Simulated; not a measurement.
With r²SCAN in a plane-wave PAW code, BaO in the rock salt structure (Fm-3m) relaxes to a = 5.544 Å. Ba has 6 nearest neighbours from 2.77 Å (octahedral); O has 6 nearest neighbours from 2.77 Å (octahedral). Against the elements it lies at -2.74 eV/atom, with no fitted shifts.

It is gapped at this level: 2.38 eV (direct). The valence maximum lies at X and the conduction minimum at X (3 equivalent valleys). HSE06 on the same cell gives 3.32 eV. Gap from r²SCAN with spin–orbit coupling: 2.34 eV. The electron mass is 0.39, 0.39, 1.2 mₑ (principal values). The hole mass is 0.42, 3.6, 3.6 mₑ (principal values).

An equation-of-state fit gives a bulk modulus of 75.7 GPa. The relaxed-ion elastic constants in GPa are C11 = 131, C12 = 48.1, C44 = 34.5. The elastic constants imply a Debye temperature near 299 K. Perturbation theory gives ε∞ = 3.88. Letting the ions move raises it to ε0 = 59.7. Born charges are Ba +2.71, O -2.71 e. The phonon dispersion is stable (no imaginary branch). Without the LO–TO term the highest mode at Γ lies at 103 cm⁻¹. Bader charges are Ba +1.48, O -1.48 e.

Measured, for comparison: gap (eV) 4.40 [temperature not stated; as given in arXiv:2211.14644] against 2.38 (2.34 with spin–orbit coupling); HSE06 3.32; a (Å) 5.540 [room temperature; 300 K; as given in Juan A. Santana, Jaron T. Krogel, Paul R. C. Kent et al., The Journal of Chemical Physics (2016), arXiv:1608.06321] against 5.544; B₀ (GPa) 74.1 [room temperature; 300 K; as given in Juan A. Santana, Jaron T. Krogel, Paul R. C. Kent et al., The Journal of Chemical Physics (2016), arXiv:1608.06321] against 75.7. The calculation is for a static lattice.

The r²SCAN relaxation kept the symmetry of its start. The references are the lowest solids computed at this level, not always the standard phases (solids in place of the gases). Scalar-relativistic: spin–orbit coupling is off unless named, which matters more the heavier the elements.

Potentials: the earlier of the program's two PAW sets. The files were generated under PBE; for other functionals the program regenerates the frozen cores, and for LDA and PBEsol the local potential too.
